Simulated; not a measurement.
HfC (rock salt, Fm-3m), DFT-r²SCAN with PAW potentials, all energies at zero smearing, with the estimated change up to a 700 eV cutoff added, with one set of potentials and settings (totals compare only within such a set). Cell of 2 atoms (1 C, 1 Hf): -15986.902 eV.

```
element                reference phase  E (eV/atom)
-------  -----------------------------  -----------
C        P6_3/mmc, 4 atoms in the cell    -251.6711
Hf       P6_3/mmc, 2 atoms in the cell  -15733.0631
```

Formation energy per atom, worked out: (-15986.902 − 1×(-251.6711) − 1×(-15733.0631))/2 = -1.084 eV/atom (-105 kJ per mol of atoms), at 0 K, without zero-point energy or fitted corrections.

Measured, for comparison: ΔH_f (eV/atom) -1.17 [room temperature; 298 K; as given in Amanda Wang, Ryan Kingsbury, Matthew McDermott et al., Scientific Reports (2021), doi:10.1038/s41598-021-94550-5] against -1.08. The calculation is for a static lattice.

The cell was relaxed with r²SCAN under the symmetry of its start. The run is not spin-polarised. The references are the lowest solids computed at this level, not always the standard phases. Scalar-relativistic: spin–orbit coupling is off unless named, which matters more the heavier the elements.

Potentials: the later of the program's two PAW sets.
